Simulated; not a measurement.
A calculation on tetradymite Bi₂Te₃ returned lattice constant a 4.419 Å, lattice parameter c 32.307 Å, equilibrium volume per atom 36.45 Å³/atom.

For reference: lattice constant a 4.386 Å (measured, temperature not stated, not corrected to a static lattice; as tabulated in Luo et al. (2012), arXiv:1308.1523); lattice parameter c 30.497 Å (measured, temperature not stated, not corrected to a static lattice; as tabulated in Luo et al. (2012), arXiv:1308.1523).

Q: Which level of theory produced these numbers?
A) r²SCAN
B) PBE-D4
C) rVV10
D) r²SCAN-D4

A: A, r²SCAN

The others give: r²SCAN-D4 4.401 Å, 31.623 Å, 35.37 Å³/atom; rVV10 4.491 Å, 31.055 Å, 36.17 Å³/atom; PBE-D4 4.385 Å, 30.303 Å, 33.64 Å³/atom.

Unless a cell is named, each level is at its own relaxed cell (PBE-D4 33.64, r²SCAN 36.45, r²SCAN-D4 35.37, rVV10 36.17 Å³/atom).

Caveats: for a layered or molecular solid the relaxed cell lies over 5 % above the published volume, where the minimum can be shallow (r²SCAN, rVV10); the cell comes from a level without a dispersion term, which matters for the spacing of layers, chains or molecules (r²SCAN). The program's density-functional and Hartree–Fock values are scalar-relativistic unless marked +SOC, with PAW data made under PBE.
